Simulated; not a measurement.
# LiMg− (triplet): correlated methods under varied settings at distance Li1–Mg2 = 4.667 Å, part 2 of 2

Gaussian basis; the settings change from run to run.

## Step 7: BCCD on ROHF/x2c-TZVPPall

in.yaml

```yaml
crystal:
  periodic: [false, false, false]
  atoms:
    - {symbol: Li, position_ang: [0.000000, 0.000000, 0.000000]}
    - {symbol: Mg, position_ang: [0.000000, 0.000000, 4.667000]}
basis:
  gaussian: {orbitals: x2c-TZVPPall}
total_charge: -1
magnetization: {spin_polarized: false, initial_magnetization: 2}
correlation: {method: bccd, electrons: outside_noble_gas}
output: {forces: true}
```

Command:

```console
$ dft run in.yaml --threads 1 --pin off --events-out ev --progress --plain --max-ram 2393MiB
```

The program printed (excerpt; [...] marks lines left out):

```text
Functional definition: HF
  name "HF"
  cite "Fock, Z. Phys. 61, 126 (1930) doi:10.1007/BF01340294"
  parent pbe
[...]
427 factors; integrals over basis functions are off by at most 5.9e-4 eV
[...]
mean field -5641.65859708 eV, -207.3271293892 hartree, gradient 1.6e-6 eV, S^2 2.000000; 20 other end points of the search recorded, 0 dependent functions left out
[...]
determinant -5641.65859708 eV, -207.3271293892 hartree, with singles and doubles -5642.85229825 eV, -207.3709970979 hartree
determinant -5641.22540262 eV, -207.3112097863 hartree, with singles and doubles -5642.53626208 eV, -207.3593829828 hartree
determinant -5641.22504975 eV, -207.3111968188 hartree, with singles and doubles -5642.48793529 eV, -207.3576070064 hartree
determinant -5641.22200353 eV, -207.3110848721 hartree, with singles and doubles -5642.50470047 eV, -207.3582231154 hartree
[...]
determinant -5641.22504975 eV, -207.3111968188 hartree, with singles and doubles -5642.50937267 eV, -207.3583948155 hartree
determinant -5641.22200353 eV, -207.3110848721 hartree, with singles and doubles -5642.51944222 eV, -207.3587648647 hartree
6 core orbitals not correlated: weight in the atoms' cores, before any rotation towards them, 1.000 or more for the frozen orbitals, at most 0.000 for the correlated occupied ones
reference -5641.65859708 eV, -207.3271293892 hartree; 3, 1 occupied and 42, 44 virtual orbitals, 427 factors
second order -0.75256373 eV of doubles, -0.02210326 eV of singles
cycle   1  -1.19220628 eV  change   -7.1e-3 eV  update   8.9e-3
[...]
cycle  15  -1.18612798 eV  change   -6.8e-8 eV  update   1.4e-7
[...]
Total energy: -5642.84472506 eV, -207.3707187886 hartree
Relativity: scalar
Atom 0 at     0.000000     0.000000     0.000000 Å, force     0.000000    -0.000000     0.172210 eV/Å
Atom 1 at     0.000000     0.000000     4.667000 Å, force     0.000000     0.000000    -0.172210 eV/Å
Dipole moment:    -0.000000     0.000000     1.268450 e Å
```

Wall time 8 s (1 thread of Arm Neoverse V2, shared host).

From the report: correlation -1.1861 eV; largest double amplitude 0.09.

## Step 8: CCSD(T) on ROHF/def2-TZVP

in.yaml

```yaml
crystal:
  periodic: [false, false, false]
  atoms:
    - {symbol: Li, position_ang: [0.000000, 0.000000, 0.000000]}
    - {symbol: Mg, position_ang: [0.000000, 0.000000, 4.667000]}
basis:
  gaussian: {orbitals: def2-TZVP}
total_charge: -1
magnetization: {spin_polarized: false, initial_magnetization: 2}
correlation: {method: ccsd_t, electrons: outside_noble_gas}
output: {forces: true}
```

Launched as before.

The program printed (excerpt; [...] marks lines left out):

```text
Functional definition: HF
  name "HF"
  cite "Fock, Z. Phys. 61, 126 (1930) doi:10.1007/BF01340294"
  parent pbe
[...]
432 factors; integrals over basis functions are off by at most 2.5e-4 eV
[...]
mean field -5633.29353757 eV, -207.0197191220 hartree, gradient 2.9e-6 eV, S^2 2.000000; 23 other end points of the search recorded, 0 dependent functions left out
[...]
determinant -5633.29353757 eV, -207.0197191220 hartree, with singles and doubles -5634.47112874 eV, -207.0629947995 hartree
determinant -5632.87072881 eV, -207.0041811867 hartree, with singles and doubles -5634.17177737 eV, -207.0519938395 hartree
determinant -5631.50148644 eV, -206.9538624580 hartree, with singles and doubles -5632.93384218 eV, -207.0065005603 hartree
determinant -5631.23789922 eV, -206.9441758063 hartree, with singles and doubles -5632.60107092 eV, -206.9942714421 hartree
[...]
determinant -5632.87072881 eV, -207.0041811867 hartree, with singles and doubles -5634.15327294 eV, -207.0513138143 hartree
6 core orbitals not correlated: weight in the atoms' cores, before any rotation towards them, 1.000 or more for the frozen orbitals, at most 0.000 for the correlated occupied ones
reference -5633.29353757 eV, -207.0197191220 hartree; 3, 1 occupied and 37, 39 virtual orbitals, 432 factors
second order -0.73783922 eV of doubles, -0.02269140 eV of singles
cycle   1  -1.16684869 eV  change    1.5e-6 eV  update   3.6e-6
[...]
cycle   5  -1.16684861 eV  change   -2.9e-8 eV  update   8.7e-8
perturbative correction -0.02873871 eV, -0.0010561280 hartree
[...]
Total energy: -5634.48912488 eV, -207.0636561455 hartree
Atom 0 at     0.000000     0.000000     0.000000 Å, force    -0.000000     0.000000     0.174334 eV/Å
Atom 1 at     0.000000     0.000000     4.667000 Å, force     0.000000    -0.000000    -0.174334 eV/Å
Dipole moment:    -0.000000     0.000000     1.146798 e Å
```

Run time: 6.5 s. Hardware: 1 thread of Arm Neoverse V2, shared host.

From the report: correlation -1.1956 eV; T1 0.053; largest double amplitude 0.10.

## Step 9: MRCISD+Q(relaxed)(4,5)/6-31G*

in.yaml

```yaml
crystal:
  periodic: [false, false, false]
  atoms:
    - {symbol: Li, position_ang: [0.000000, 0.000000, 0.000000]}
    - {symbol: Mg, position_ang: [0.000000, 0.000000, 4.667000]}
basis:
  gaussian: {orbitals: "6-31G*"}
total_charge: -1
magnetization: {spin_polarized: false, initial_magnetization: 2}
correlation: {method: fic_mrcisd_q_relaxed, electrons: outside_noble_gas, active_space: {window: {electrons: 4, orbitals: 5}}}
accuracy: high
```

Launched as before.

The program printed (excerpt; [...] marks lines left out):

```text
Functional definition: HF
  name "HF"
  cite "Fock, Z. Phys. 61, 126 (1930) doi:10.1007/BF01340294"
  parent pbe
[...]
552 factors; integrals over basis functions are off by at most 3.2e-9 eV
[...]
mean field -5633.05815093 eV, -207.0110688226 hartree, gradient 2.0e-8 eV, S^2 2.000000; 13 other end points of the search recorded, 0 dependent functions left out
reference -5633.05815093 eV, -207.0110688226 hartree; 9, 7 occupied and 25, 27 virtual orbitals, 552 factors
state -5633.66465715 eV, -207.0333575151 hartree
contracted CI cycle   1: correlation 0.00000000 eV, 0.0000000000 hartree, residual 2.76e0 eV
contracted CI cycle   2: correlation -0.40960703 eV, -0.0150527805 hartree, residual 9.18e-1 eV
contracted CI cycle   3: correlation -0.47038381 eV, -0.0172862863 hartree, residual 4.42e-1 eV
[...]
contracted CI cycle  11: correlation -0.49043644 eV, -0.0180232066 hartree, residual 8.63e-4 eV
contracted CI cycle  12: correlation -0.49043648 eV, -0.0180232082 hartree, residual 4.15e-4 eV
contracted CI cycle  13: correlation -0.49043649 eV, -0.0180232086 hartree, residual 1.83e-4 eV
contracted CI cycle  14: correlation -0.49043649 eV, -0.0180232087 hartree, residual 9.04e-5 eV
contracted CI cycle  15: correlation -0.49043649 eV, -0.0180232087 hartree, residual 4.09e-5 eV
contracted CI cycle  16: correlation -0.49043649 eV, -0.0180232087 hartree, residual 1.80e-5 eV
contracted CI cycle  17: correlation -0.49043649 eV, -0.0180232087 hartree, residual 9.23e-6 eV
contracted CI cycle  18: correlation -0.49043649 eV, -0.0180232087 hartree, residual 3.89e-6 eV
contracted CI cycle  19: correlation -0.49043649 eV, -0.0180232087 hartree, residual 1.50e-6 eV
state -5633.66465715 eV, -207.0333575151 hartree; corrected -5634.18068275 eV, -207.0523211063 hartree
Total energy: -5634.18068275 eV, -207.0523211063 hartree
```

It took 1.3 s on 1 thread of Arm Neoverse V2, shared host.

From the report: 28 determinants; active occupations 1.88, 1.00, 1.00, 0.06, 0.06.

## Step 10: CCSD on ROHF/6-31++G**

in.yaml

```yaml
crystal:
  periodic: [false, false, false]
  atoms:
    - {symbol: Li, position_ang: [0.000000, 0.000000, 0.000000]}
    - {symbol: Mg, position_ang: [0.000000, 0.000000, 4.667000]}
basis:
  gaussian: {orbitals: "6-31++G**"}
total_charge: -1
magnetization: {spin_polarized: false, initial_magnetization: 2}
correlation: {method: ccsd, electrons: all, diis_vectors: 12}
```

Launched as before.

The program printed (excerpt; [...] marks lines left out):

```text
Functional definition: HF
  name "HF"
  cite "Fock, Z. Phys. 61, 126 (1930) doi:10.1007/BF01340294"
  parent pbe
[...]
359 factors; integrals over basis functions are off by at most 2.0e-4 eV
[...]
mean field -5633.28661057 eV, -207.0194645598 hartree, gradient 8.5e-7 eV, S^2 2.000000; 24 other end points of the search recorded, 0 dependent functions left out
[...]
determinant -5633.28661057 eV, -207.0194645598 hartree, with singles and doubles -5634.57207598 eV, -207.0667045422 hartree
determinant -5633.28469133 eV, -207.0193940290 hartree, with singles and doubles -5634.59908114 eV, -207.0676969635 hartree
determinant -5632.98855196 eV, -207.0085111077 hartree, with singles and doubles -5634.22251946 eV, -207.0538585768 hartree
determinant -5632.76887371 eV, -207.0004380809 hartree, with singles and doubles -5634.06399459 eV, -207.0480328953 hartree
[...]
determinant -5630.87889652 eV, -206.9309827003 hartree, with singles and doubles -5632.20045098 eV, -206.9795489311 hartree
determinant -5630.87447793 eV, -206.9308203201 hartree, with singles and doubles -5632.18106934 eV, -206.9788366687 hartree
determinant -5633.28661057 eV, -207.0194645598 hartree, with singles and doubles -5634.57207581 eV, -207.0667045359 hartree
determinant -5633.28469133 eV, -207.0193940290 hartree, with singles and doubles -5634.60150501 eV, -207.0677860391 hartree
determinant -5632.98855196 eV, -207.0085111077 hartree, with singles and doubles -5634.22626284 eV, -207.0539961435 hartree
determinant -5632.76887371 eV, -207.0004380809 hartree, with singles and doubles -5634.06375812 eV, -207.0480242053 hartree
reference -5633.28469133 eV, -207.0193940290 hartree; 9, 7 occupied and 33, 35 virtual orbitals, 359 factors
second order -0.92722045 eV of doubles, -0.01110841 eV of singles
cycle   1  -1.31681353 eV  change    1.5e-7 eV  update   4.1e-6
Total energy: -5634.60150486 eV, -207.0677860336 hartree
```

Run time: 8.5 s. Hardware: 1 thread of Arm Neoverse V2, shared host.

From the report: correlation -1.3168 eV; T1 0.031; largest double amplitude 0.08.

## Step 11: The runs in one table

 † marks a result that the program doubts.

```csv
level,correlated,functions,energy (eV),time
"NEVPT2(2,7)/def2-mTZVP (excited root 1 of an average, relativity set) †",outside noble gas,22,-5638.4478,2.3 s
CCSD(T) on ROHF/6-31G,outside noble gas,22,-5633.8901,0.96 s
CCSD on ROHF/def2-SVPD,valence,33,-5632.8371,3.4 s
CCSD/x2c-TZVPPall (on PBE orbitals),valence,51,-5648.3515,9 s
"MRCISD+Q(4,3)/STO-3G",all,14,-5557.9721,0.4 s
BCCD on ROHF/x2c-TZVPPall,outside noble gas,51,-5642.8447,8 s
CCSD(T) on ROHF/def2-TZVP,outside noble gas,46,-5634.4891,6.5 s
"MRCISD+Q(relaxed)(4,5)/6-31G*",outside noble gas,34,-5634.1807,1.3 s
CCSD on ROHF/6-31++G**,all,42,-5634.6015,8.5 s
```

## Step 12: Outcome

What follows sums up all 2 parts.

| quantity | value |
| --- | --- |
| runs | 9 |
| quickest | MRCISD+Q(4,3)/STO-3G, 0.4 s |
| slowest | CCSD/x2c-TZVPPall (on PBE orbitals), 9 s |

What this shows: Total energies in different bases, with other cores or another treatment of relativity can't be set against each other. CCSD/x2c-TZVPPall (on PBE orbitals) took 23 times as long as MRCISD+Q(4,3)/STO-3G; the jobs differ in more than the method.
